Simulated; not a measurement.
TiN (rock salt, Fm-3m), r²SCAN (plane waves, PAW), all energies at zero smearing, with the estimated change up to a 700 eV cutoff added, with one set of potentials and settings (totals compare only within such a set). Cell of 2 atoms (1 N, 1 Ti): -2893.090 eV.

```csv
element,reference phase,E (eV/atom)
N,"Pa-3, 8 atoms in the cell",-384.8315
Ti,"P6/mmm, 3 atoms in the cell",-2504.3896
```

Formation energy per atom, worked out: (-2893.090 − 1×(-384.8315) − 1×(-2504.3896))/2 = -1.934 eV/atom (-187 kJ per mol of atoms), at 0 K, without zero-point energy or fitted corrections.

Measured, for comparison: ΔH_f (eV/atom) -1.75 [room temperature; 298 K; sources disagree; as given in Rico Friedrich, Stefano Curtarolo, The Journal of Chemical Physics (2024), arXiv:2310.18187] against -1.93. The calculation is for a static lattice.

The cell was relaxed with r²SCAN under the symmetry of its start. No spin polarisation was allowed. The references are the lowest solids computed at this level, not always the standard phases (solids in place of the gases).

Potentials: the later of the program's two PAW sets.
